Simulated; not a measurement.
# CP (doublet): PBE, BLYP, r2SCAN, B97M-V, PBE0, B3LYP, wB97M-V over vertical spin and charge gaps, def2-QZVPP

How well do these functionals follow the top wave-function level for CP (doublet) over vertical spin and charge gaps?

The runs use an electronic-structure code, Gaussian basis; def2-QZVPP, all electrons in the functionals.

Plan: PBE, BLYP, r2SCAN, B97M-V, PBE0, B3LYP, wB97M-V, at charge 0, doublet; charge 0, quartet; charge 1, singlet; charge 1, triplet.

2 further runs of the same task are left out: 2 set aside as unsound or not needed.

## Step 1: The geometry

The geometry is a PBE0/def2-TZVP stationary point (not a proven minimum).

2 atoms, charge 0, spin multiplicity 2.

Atoms are counted from 1 here; the program's logs count them from 0.

Bond lengths: C1–P2 1.550 Å.

No dispersion term is added; B97M-V, wB97M-V hold VV10 nonlocal correlation. B3LYP takes the VWN-RPA correlation.

The geometry shown and the zero of energy belong to the point charge 0, doublet. The yardstick, UCCSD(T), and other wave-function levels (R restricted, U unrestricted, valence and pair active spaces) come from earlier runs.

## Step 2: PBE, charge 0, doublet

The input, in.yaml:

```yaml
crystal:
  periodic: [false, false, false]
  atoms:
    - {symbol: C, position_ang: [0.000000, 0.000000, 0.000000]}
    - {symbol: P, position_ang: [0.000000, 0.000000, 1.549700]}
basis:
  gaussian: {orbitals: "def2-QZVPP.json"}
magnetization: {spin_polarized: true, initial_magnetization: 1}
hamiltonian: {xc: {name: PBE}}
output: {orbitals: {seedname: orbitals}}
```

Command:

```sh
dft run in.yaml --threads 1 --pin off --events-out ev --progress --plain --max-ram 2393MiB
```

The program printed, shortened:

```text
Functional definition: PBE
  name "PBE"
  cite "Perdew, Burke & Ernzerhof, Phys. Rev. Lett. 77, 3865 (1996) doi:10.1103/PhysRevLett.77.3865"
  parent pbe
[...]
509 factors; their error is unknown
[...]
mean field -10316.62295879 eV, -379.1289008773 hartree, gradient 5.3e-5 eV, S^2 0.771092; 4 other end points of the search recorded, 0 dependent functions left out
reference -10316.62298802 eV, -379.1289019516 hartree; 11, 10 occupied and 116, 117 virtual orbitals, 509 factors
Total energy: -10316.62298802 eV, -379.1289019516 hartree
```

Wall time 3.9 s (1 thread of Arm Neoverse V1, shared host).

From the report: ⟨S²⟩ of the determinant 0.771 (pure doublet: 0.75).

## Step 3: PBE, charge 0, quartet

Edit in.yaml of step 2 so:

```diff
@@ -7,3 +7,3 @@
   gaussian: {orbitals: "def2-QZVPP.json"}
-magnetization: {spin_polarized: true, initial_magnetization: 1}
+magnetization: {spin_polarized: true, initial_magnetization: 3}
 hamiltonian: {xc: {name: PBE}}
```

Launched as before.

The program printed, shortened:

```text
Functional definition: PBE
  name "PBE"
  cite "Perdew, Burke & Ernzerhof, Phys. Rev. Lett. 77, 3865 (1996) doi:10.1103/PhysRevLett.77.3865"
  parent pbe
[...]
509 factors; their error is unknown
[...]
mean field -10313.20020549 eV, -379.0031170134 hartree, gradient 8.9e-6 eV, S^2 3.764693; 9 other end points of the search recorded, 0 dependent functions left out
reference -10313.20023581 eV, -379.0031181278 hartree; 12, 9 occupied and 115, 118 virtual orbitals, 509 factors
Total energy: -10313.20023581 eV, -379.0031181278 hartree
```

Run time: 13 s. Hardware: 1 thread of Arm Neoverse V1, shared host.

From the report: ⟨S²⟩ of the determinant 3.765 (pure quartet: 3.75).

From charge 0, doublet: +330.2 kJ/mol.

## Step 4: PBE, charge 1, singlet

Edit in.yaml of step 3 so:

```diff
@@ -7,3 +7,4 @@
   gaussian: {orbitals: "def2-QZVPP.json"}
-magnetization: {spin_polarized: true, initial_magnetization: 3}
+total_charge: 1
+magnetization: {spin_polarized: true, initial_magnetization: 0}
 hamiltonian: {xc: {name: PBE}}
```

Same command.

The program printed, shortened:

```text
Functional definition: PBE
  name "PBE"
  cite "Perdew, Burke & Ernzerhof, Phys. Rev. Lett. 77, 3865 (1996) doi:10.1103/PhysRevLett.77.3865"
  parent pbe
[...]
509 factors; their error is unknown
[...]
mean field -10305.33125297 eV, -378.7139383424 hartree, gradient 6.4e-6 eV, S^2 1.013432; 10 other end points of the search recorded, 0 dependent functions left out
reference -10305.33128729 eV, -378.7139396035 hartree; 10, 10 occupied and 117, 117 virtual orbitals, 509 factors
Total energy: -10305.33128729 eV, -378.7139396035 hartree
```

Wall time 20 s (1 thread of Arm Neoverse V1, shared host).

From the report: ⟨S²⟩ of the determinant 1.013 (pure singlet: 0.00). The determinant is far from a pure spin state, so its energy mixes those of several spin states (harmless only where they are near-degenerate, as at dissociation).

From charge 0, doublet: +1089.5 kJ/mol.

## Step 5: PBE, charge 1, triplet

Edit in.yaml of step 4 so:

```diff
@@ -8,3 +8,3 @@
 total_charge: 1
-magnetization: {spin_polarized: true, initial_magnetization: 0}
+magnetization: {spin_polarized: true, initial_magnetization: 2}
 hamiltonian: {xc: {name: PBE}}
```

Same command.

The program printed, shortened:

```text
Functional definition: PBE
  name "PBE"
  cite "Perdew, Burke & Ernzerhof, Phys. Rev. Lett. 77, 3865 (1996) doi:10.1103/PhysRevLett.77.3865"
  parent pbe
[...]
509 factors; their error is unknown
[...]
mean field -10305.64430930 eV, -378.7254429503 hartree, gradient 3.6e-5 eV, S^2 2.014526; 6 other end points of the search recorded, 0 dependent functions left out
reference -10305.64434385 eV, -378.7254442200 hartree; 11, 9 occupied and 116, 118 virtual orbitals, 509 factors
Total energy: -10305.64434385 eV, -378.7254442200 hartree
```

Run time: 5.5 s. Hardware: 1 thread of Arm Neoverse V1, shared host.

From the report: ⟨S²⟩ of the determinant 2.015 (pure triplet: 2.00).

From charge 0, doublet: +1059.3 kJ/mol.

## Step 6: BLYP, charge 0, doublet

The input, in.yaml:

```yaml
crystal:
  periodic: [false, false, false]
  atoms:
    - {symbol: C, position_ang: [0.000000, 0.000000, 0.000000]}
    - {symbol: P, position_ang: [0.000000, 0.000000, 1.549700]}
basis:
  gaussian: {orbitals: "def2-QZVPP.json"}
magnetization: {spin_polarized: true, initial_magnetization: 1}
hamiltonian: {xc: {name: BLYP}}
```

Same command.

The program printed, shortened:

```text
Functional definition: BLYP
  name "BLYP"
  cite "Becke, Phys. Rev. A 38, 3098 (1988) doi:10.1103/PhysRevA.38.3098"
  cite "Lee, Yang & Parr, Phys. Rev. B 37, 785 (1988) doi:10.1103/PhysRevB.37.785"
[...]
509 factors; their error is unknown
[...]
mean field -10322.22160800 eV, -379.3346474408 hartree, gradient 4.0e-5 eV, S^2 0.765112; 5 other end points of the search recorded, 0 dependent functions left out
reference -10322.22183965 eV, -379.3346559538 hartree; 11, 10 occupied and 116, 117 virtual orbitals, 509 factors
Total energy: -10322.22183965 eV, -379.3346559538 hartree
```

It took 4.5 s on 1 thread of Arm Neoverse V1, shared host.

From the report: ⟨S²⟩ of the determinant 0.765 (pure doublet: 0.75).

## Step 7: BLYP, charge 0, quartet

Edit in.yaml of step 6 so:

```diff
@@ -7,3 +7,3 @@
   gaussian: {orbitals: "def2-QZVPP.json"}
-magnetization: {spin_polarized: true, initial_magnetization: 1}
+magnetization: {spin_polarized: true, initial_magnetization: 3}
 hamiltonian: {xc: {name: BLYP}}
```

The command is unchanged.

The program printed, shortened:

```text
Functional definition: BLYP
  name "BLYP"
  cite "Becke, Phys. Rev. A 38, 3098 (1988) doi:10.1103/PhysRevA.38.3098"
  cite "Lee, Yang & Parr, Phys. Rev. B 37, 785 (1988) doi:10.1103/PhysRevB.37.785"
[...]
509 factors; their error is unknown
[...]
mean field -10318.71538201 eV, -379.2057960123 hartree, gradient 2.4e-5 eV, S^2 3.760787; 11 other end points of the search recorded, 0 dependent functions left out
reference -10318.71561118 eV, -379.2058044341 hartree; 12, 9 occupied and 115, 118 virtual orbitals, 509 factors
Total energy: -10318.71561118 eV, -379.2058044341 hartree
```

Run time: 14 s. Hardware: 1 thread of Arm Neoverse V1, shared host.

From the report: ⟨S²⟩ of the determinant 3.761 (pure quartet: 3.75).

From charge 0, doublet: +338.3 kJ/mol.

## Step 8: BLYP, charge 1, singlet

Edit in.yaml of step 7 so:

```diff
@@ -7,3 +7,4 @@
   gaussian: {orbitals: "def2-QZVPP.json"}
-magnetization: {spin_polarized: true, initial_magnetization: 3}
+total_charge: 1
+magnetization: {spin_polarized: true, initial_magnetization: 0}
 hamiltonian: {xc: {name: BLYP}}
```

Launched as before.

The program printed, shortened:

```text
Functional definition: BLYP
  name "BLYP"
  cite "Becke, Phys. Rev. A 38, 3098 (1988) doi:10.1103/PhysRevA.38.3098"
  cite "Lee, Yang & Parr, Phys. Rev. B 37, 785 (1988) doi:10.1103/PhysRevB.37.785"
[...]
509 factors; their error is unknown
[...]
mean field -10311.11028487 eV, -378.9263138474 hartree, gradient 5.9e-6 eV, S^2 1.010321; 12 other end points of the search recorded, 0 dependent functions left out
reference -10311.11053614 eV, -378.9263230813 hartree; 10, 10 occupied and 117, 117 virtual orbitals, 509 factors
Total energy: -10311.11053614 eV, -378.9263230813 hartree
```

Wall time 29 s (1 thread of Arm Neoverse V1, shared host).

From the report: ⟨S²⟩ of the determinant 1.010 (pure singlet: 0.00). The determinant is far from a pure spin state, so its energy mixes those of several spin states (harmless only where they are near-degenerate, as at dissociation).

From charge 0, doublet: +1072.1 kJ/mol.

## Step 9: BLYP, charge 1, triplet

Edit in.yaml of step 8 so:

```diff
@@ -8,3 +8,3 @@
 total_charge: 1
-magnetization: {spin_polarized: true, initial_magnetization: 0}
+magnetization: {spin_polarized: true, initial_magnetization: 2}
 hamiltonian: {xc: {name: BLYP}}
```

Launched as before.

The program printed, shortened:

```text
Functional definition: BLYP
  name "BLYP"
  cite "Becke, Phys. Rev. A 38, 3098 (1988) doi:10.1103/PhysRevA.38.3098"
  cite "Lee, Yang & Parr, Phys. Rev. B 37, 785 (1988) doi:10.1103/PhysRevB.37.785"
[...]
509 factors; their error is unknown
[...]
mean field -10311.38391249 eV, -378.9363694769 hartree, gradient 4.5e-6 eV, S^2 2.010496; 7 other end points of the search recorded, 0 dependent functions left out
reference -10311.38416267 eV, -378.9363786709 hartree; 11, 9 occupied and 116, 118 virtual orbitals, 509 factors
Total energy: -10311.38416267 eV, -378.9363786709 hartree
```

It took 6.5 s on 1 thread of Arm Neoverse V1, shared host.

From the report: ⟨S²⟩ of the determinant 2.010 (pure triplet: 2.00).

From charge 0, doublet: +1045.7 kJ/mol.

## Step 10: r2SCAN, charge 0, doublet

The input, in.yaml:

```yaml
crystal:
  periodic: [false, false, false]
  atoms:
    - {symbol: C, position_ang: [0.000000, 0.000000, 0.000000]}
    - {symbol: P, position_ang: [0.000000, 0.000000, 1.549700]}
basis:
  gaussian: {orbitals: "def2-QZVPP.json"}
magnetization: {spin_polarized: true, initial_magnetization: 1}
hamiltonian: {xc: {name: r2SCAN}}
```

Same command.

The program printed, shortened:

```text
Functional definition: r2SCAN
  name "r2SCAN"
  cite "Furness, Kaplan, Ning, Perdew & Sun, J. Phys. Chem. Lett. 11, 8208 (2020) doi:10.1021/acs.jpclett.0c02405"
  cite "Furness, Kaplan, Ning, Perdew & Sun, J. Phys. Chem. Lett. 11, 9248 (2020) doi:10.1021/acs.jpclett.0c03077"
  parent r2scan
[...]
509 factors; their error is unknown
[...]
mean field -10320.83224157 eV, -379.2835891662 hartree, gradient 3.7e-5 eV, S^2 0.811525; 1 other end points of the search recorded, 0 dependent functions left out
reference -10320.83225316 eV, -379.2835895923 hartree; 11, 10 occupied and 116, 117 virtual orbitals, 509 factors
Total energy: -10320.83225316 eV, -379.2835895923 hartree
```

Wall time 5.5 s (1 thread of Arm Neoverse V1, shared host).

From the report: ⟨S²⟩ of the determinant 0.812 (pure doublet: 0.75).

## Step 11: r2SCAN, charge 0, quartet

Edit in.yaml of step 10 so:

```diff
@@ -7,3 +7,3 @@
   gaussian: {orbitals: "def2-QZVPP.json"}
-magnetization: {spin_polarized: true, initial_magnetization: 1}
+magnetization: {spin_polarized: true, initial_magnetization: 3}
 hamiltonian: {xc: {name: r2SCAN}}
```

Launched as before.

The program printed, shortened:

```text
Functional definition: r2SCAN
  name "r2SCAN"
  cite "Furness, Kaplan, Ning, Perdew & Sun, J. Phys. Chem. Lett. 11, 8208 (2020) doi:10.1021/acs.jpclett.0c02405"
  cite "Furness, Kaplan, Ning, Perdew & Sun, J. Phys. Chem. Lett. 11, 9248 (2020) doi:10.1021/acs.jpclett.0c03077"
  parent r2scan
[...]
509 factors; their error is unknown
[...]
mean field -10317.63801896 eV, -379.1662036505 hartree, gradient 2.8e-5 eV, S^2 3.787763; 4 other end points of the search recorded, 0 dependent functions left out
reference -10317.63803097 eV, -379.1662040918 hartree; 12, 9 occupied and 115, 118 virtual orbitals, 509 factors
Total energy: -10317.63803097 eV, -379.1662040918 hartree
```

Wall time 13 s (1 thread of Arm Neoverse V1, shared host).

From the report: ⟨S²⟩ of the determinant 3.788 (pure quartet: 3.75).

From charge 0, doublet: +308.2 kJ/mol.

## Step 12: r2SCAN, charge 1, singlet

Edit in.yaml of step 11 so:

```diff
@@ -7,3 +7,4 @@
   gaussian: {orbitals: "def2-QZVPP.json"}
-magnetization: {spin_polarized: true, initial_magnetization: 3}
+total_charge: 1
+magnetization: {spin_polarized: true, initial_magnetization: 0}
 hamiltonian: {xc: {name: r2SCAN}}
```

Launched as before.

The program printed, shortened:

```text
Functional definition: r2SCAN
  name "r2SCAN"
  cite "Furness, Kaplan, Ning, Perdew & Sun, J. Phys. Chem. Lett. 11, 8208 (2020) doi:10.1021/acs.jpclett.0c02405"
  cite "Furness, Kaplan, Ning, Perdew & Sun, J. Phys. Chem. Lett. 11, 9248 (2020) doi:10.1021/acs.jpclett.0c03077"
  parent r2scan
[...]
509 factors; their error is unknown
[...]
mean field -10309.60438508 eV, -378.8709730507 hartree, gradient 1.9e-6 eV, S^2 1.031414; 10 other end points of the search recorded, 0 dependent functions left out
reference -10309.60439714 eV, -378.8709734939 hartree; 10, 10 occupied and 117, 117 virtual orbitals, 509 factors
Total energy: -10309.60439714 eV, -378.8709734939 hartree
```

Run time: 40 s. Hardware: 1 thread of Arm Neoverse V1, shared host.

From the report: ⟨S²⟩ of the determinant 1.031 (pure singlet: 0.00). The determinant is far from a pure spin state, so its energy mixes those of several spin states (harmless only where they are near-degenerate, as at dissociation).

From charge 0, doublet: +1083.3 kJ/mol.

## Step 13: r2SCAN, charge 1, triplet

Edit in.yaml of step 12 so:

```diff
@@ -8,3 +8,3 @@
 total_charge: 1
-magnetization: {spin_polarized: true, initial_magnetization: 0}
+magnetization: {spin_polarized: true, initial_magnetization: 2}
 hamiltonian: {xc: {name: r2SCAN}}
```

The command is unchanged.

The program printed, shortened:

```text
Functional definition: r2SCAN
  name "r2SCAN"
  cite "Furness, Kaplan, Ning, Perdew & Sun, J. Phys. Chem. Lett. 11, 8208 (2020) doi:10.1021/acs.jpclett.0c02405"
  cite "Furness, Kaplan, Ning, Perdew & Sun, J. Phys. Chem. Lett. 11, 9248 (2020) doi:10.1021/acs.jpclett.0c03077"
  parent r2scan
[...]
509 factors; their error is unknown
[...]
mean field -10309.91866310 eV, -378.8825225551 hartree, gradient 3.0e-5 eV, S^2 2.040299; 1 other end points of the search recorded, 0 dependent functions left out
reference -10309.91867520 eV, -378.8825229996 hartree; 11, 9 occupied and 116, 118 virtual orbitals, 509 factors
Total energy: -10309.91867520 eV, -378.8825229996 hartree
```

It took 7 s on 1 thread of Arm Neoverse V1, shared host.

From the report: ⟨S²⟩ of the determinant 2.040 (pure triplet: 2.00).

From charge 0, doublet: +1053.0 kJ/mol.

## Step 14: B97M-V, charge 0, doublet

The input, in.yaml:

```yaml
crystal:
  periodic: [false, false, false]
  atoms:
    - {symbol: C, position_ang: [0.000000, 0.000000, 0.000000]}
    - {symbol: P, position_ang: [0.000000, 0.000000, 1.549700]}
basis:
  gaussian: {orbitals: "def2-QZVPP.json"}
magnetization: {spin_polarized: true, initial_magnetization: 1}
hamiltonian: {xc: {name: B97M-V}}
```

The command is unchanged.

The program printed, shortened:

```text
Functional definition: B97M-V
  name "B97M-V"
  cite "Mardirossian & Head-Gordon, J. Chem. Phys. 142, 074111 (2015) doi:10.1063/1.4907719"
  cite "Becke, J. Chem. Phys. 107, 8554 (1997) doi:10.1063/1.475007"
  cite "Vydrov & Van Voorhis, J. Chem. Phys. 133, 244103 (2010) doi:10.1063/1.3521275"
  # Of w^i u^j: cxij and so on, Table III.
[...]
  gx(w, u) = cx00 + cx01*u + cx02*u^2 + (cx10 + cx11*u)*w
[...]
  gos(w, u) = cos00 + cos01*u + cos03*u^3 + cos10*w + cos32*w^3*u^2
[...]
      + integral(e_c_pw_mod_opposite_spin*gos(b97_w_opposite, b97_u_opposite)) + vv10(b, c)
509 factors; their error is unknown
[...]
mean field -10319.73837541 eV, -379.2433903263 hartree, gradient 3.7e-5 eV, S^2 0.800904; 1 other end points of the search recorded, 0 dependent functions left out
reference -10319.73841786 eV, -379.2433918865 hartree; 11, 10 occupied and 116, 117 virtual orbitals, 509 factors
Total energy: -10319.73841786 eV, -379.2433918865 hartree
```

Wall time 7.5 s (1 thread of Arm Neoverse V1, shared host).

From the report: ⟨S²⟩ of the determinant 0.801 (pure doublet: 0.75).

## Step 15: B97M-V, charge 0, quartet

Edit in.yaml of step 14 so:

```diff
@@ -7,3 +7,3 @@
   gaussian: {orbitals: "def2-QZVPP.json"}
-magnetization: {spin_polarized: true, initial_magnetization: 1}
+magnetization: {spin_polarized: true, initial_magnetization: 3}
 hamiltonian: {xc: {name: B97M-V}}
```

Same command.

The program printed, shortened:

```text
Functional definition: B97M-V
  name "B97M-V"
  cite "Mardirossian & Head-Gordon, J. Chem. Phys. 142, 074111 (2015) doi:10.1063/1.4907719"
  cite "Becke, J. Chem. Phys. 107, 8554 (1997) doi:10.1063/1.475007"
  cite "Vydrov & Van Voorhis, J. Chem. Phys. 133, 244103 (2010) doi:10.1063/1.3521275"
  # Of w^i u^j: cxij and so on, Table III.
[...]
  gx(w, u) = cx00 + cx01*u + cx02*u^2 + (cx10 + cx11*u)*w
[...]
  gos(w, u) = cos00 + cos01*u + cos03*u^3 + cos10*w + cos32*w^3*u^2
[...]
      + integral(e_c_pw_mod_opposite_spin*gos(b97_w_opposite, b97_u_opposite)) + vv10(b, c)
509 factors; their error is unknown
[...]
mean field -10316.39009373 eV, -379.1203432443 hartree, gradient 5.4e-5 eV, S^2 3.778963; 7 other end points of the search recorded, 0 dependent functions left out
reference -10316.39013784 eV, -379.1203448653 hartree; 12, 9 occupied and 115, 118 virtual orbitals, 509 factors
Total energy: -10316.39013784 eV, -379.1203448653 hartree
```

Run time: 27 s. Hardware: 1 thread of Arm Neoverse V1, shared host.

From the report: ⟨S²⟩ of the determinant 3.779 (pure quartet: 3.75).

From charge 0, doublet: +323.1 kJ/mol.

## Step 16: B97M-V, charge 1, singlet

Edit in.yaml of step 15 so:

```diff
@@ -7,3 +7,4 @@
   gaussian: {orbitals: "def2-QZVPP.json"}
-magnetization: {spin_polarized: true, initial_magnetization: 3}
+total_charge: 1
+magnetization: {spin_polarized: true, initial_magnetization: 0}
 hamiltonian: {xc: {name: B97M-V}}
```

Launched as before.

The program printed, shortened:

```text
Functional definition: B97M-V
  name "B97M-V"
  cite "Mardirossian & Head-Gordon, J. Chem. Phys. 142, 074111 (2015) doi:10.1063/1.4907719"
  cite "Becke, J. Chem. Phys. 107, 8554 (1997) doi:10.1063/1.475007"
  cite "Vydrov & Van Voorhis, J. Chem. Phys. 133, 244103 (2010) doi:10.1063/1.3521275"
  # Of w^i u^j: cxij and so on, Table III.
[...]
  gx(w, u) = cx00 + cx01*u + cx02*u^2 + (cx10 + cx11*u)*w
[...]
  gos(w, u) = cos00 + cos01*u + cos03*u^3 + cos10*w + cos32*w^3*u^2
[...]
      + integral(e_c_pw_mod_opposite_spin*gos(b97_w_opposite, b97_u_opposite)) + vv10(b, c)
509 factors; their error is unknown
[...]
mean field -10308.48211631 eV, -378.8297304341 hartree, gradient 1.4e-6 eV, S^2 1.023173; 14 other end points of the search recorded, 0 dependent functions left out
reference -10308.48216524 eV, -378.8297322322 hartree; 10, 10 occupied and 117, 117 virtual orbitals, 509 factors
Total energy: -10308.48216524 eV, -378.8297322322 hartree
```

Run time: 66 s. Hardware: 1 thread of Arm Neoverse V1, shared host; peak memory 0.26 GiB.

From the report: ⟨S²⟩ of the determinant 1.023 (pure singlet: 0.00). The determinant is far from a pure spin state, so its energy mixes those of several spin states (harmless only where they are near-degenerate, as at dissociation).

From charge 0, doublet: +1086.1 kJ/mol.

## Step 17: B97M-V, charge 1, triplet

Edit in.yaml of step 16 so:

```diff
@@ -8,3 +8,3 @@
 total_charge: 1
-magnetization: {spin_polarized: true, initial_magnetization: 0}
+magnetization: {spin_polarized: true, initial_magnetization: 2}
 hamiltonian: {xc: {name: B97M-V}}
```

The command is unchanged.

The program printed, shortened:

```text
Functional definition: B97M-V
  name "B97M-V"
  cite "Mardirossian & Head-Gordon, J. Chem. Phys. 142, 074111 (2015) doi:10.1063/1.4907719"
  cite "Becke, J. Chem. Phys. 107, 8554 (1997) doi:10.1063/1.475007"
  cite "Vydrov & Van Voorhis, J. Chem. Phys. 133, 244103 (2010) doi:10.1063/1.3521275"
  # Of w^i u^j: cxij and so on, Table III.
[...]
  gx(w, u) = cx00 + cx01*u + cx02*u^2 + (cx10 + cx11*u)*w
[...]
  gos(w, u) = cos00 + cos01*u + cos03*u^3 + cos10*w + cos32*w^3*u^2
[...]
      + integral(e_c_pw_mod_opposite_spin*gos(b97_w_opposite, b97_u_opposite)) + vv10(b, c)
509 factors; their error is unknown
[...]
mean field -10308.89083025 eV, -378.8447503944 hartree, gradient 6.6e-5 eV, S^2 2.033312; 2 other end points of the search recorded, 0 dependent functions left out
reference -10308.89087963 eV, -378.8447522092 hartree; 11, 9 occupied and 116, 118 virtual orbitals, 509 factors
Total energy: -10308.89087963 eV, -378.8447522092 hartree
```

Wall time 12 s (1 thread of Arm Neoverse V1, shared host).

From the report: ⟨S²⟩ of the determinant 2.033 (pure triplet: 2.00).

From charge 0, doublet: +1046.6 kJ/mol.

## Step 18: PBE0, charge 0, doublet

The input, in.yaml:

```yaml
crystal:
  periodic: [false, false, false]
  atoms:
    - {symbol: C, position_ang: [0.000000, 0.000000, 0.000000]}
    - {symbol: P, position_ang: [0.000000, 0.000000, 1.549700]}
basis:
  gaussian: {orbitals: "def2-QZVPP.json"}
magnetization: {spin_polarized: true, initial_magnetization: 1}
hamiltonian: {xc: {name: PBE0}}
output: {orbitals: {seedname: orbitals}}
```

The command is unchanged.

The program printed, shortened:

```text
Functional definition: PBE0
  name "PBE0"
  cite "Adamo & Barone, J. Chem. Phys. 110, 6158 (1999) doi:10.1063/1.478522"
  cite "Perdew, Burke & Ernzerhof, Phys. Rev. Lett. 77, 3865 (1996) doi:10.1103/PhysRevLett.77.3865"
  parent pbe
[...]
541 factors; their error is unknown
[...]
mean field -10317.17580978 eV, -379.1492177763 hartree, gradient 6.8e-6 eV, S^2 0.807234; 1 other end points of the search recorded, 0 dependent functions left out
reference -10317.17583206 eV, -379.1492185951 hartree; 11, 10 occupied and 116, 117 virtual orbitals, 541 factors
Total energy: -10317.17583206 eV, -379.1492185951 hartree
```

It took 3.1 s on 1 thread of Arm Neoverse V1, shared host.

From the report: ⟨S²⟩ of the determinant 0.807 (pure doublet: 0.75).

[end of part 1 of 2]
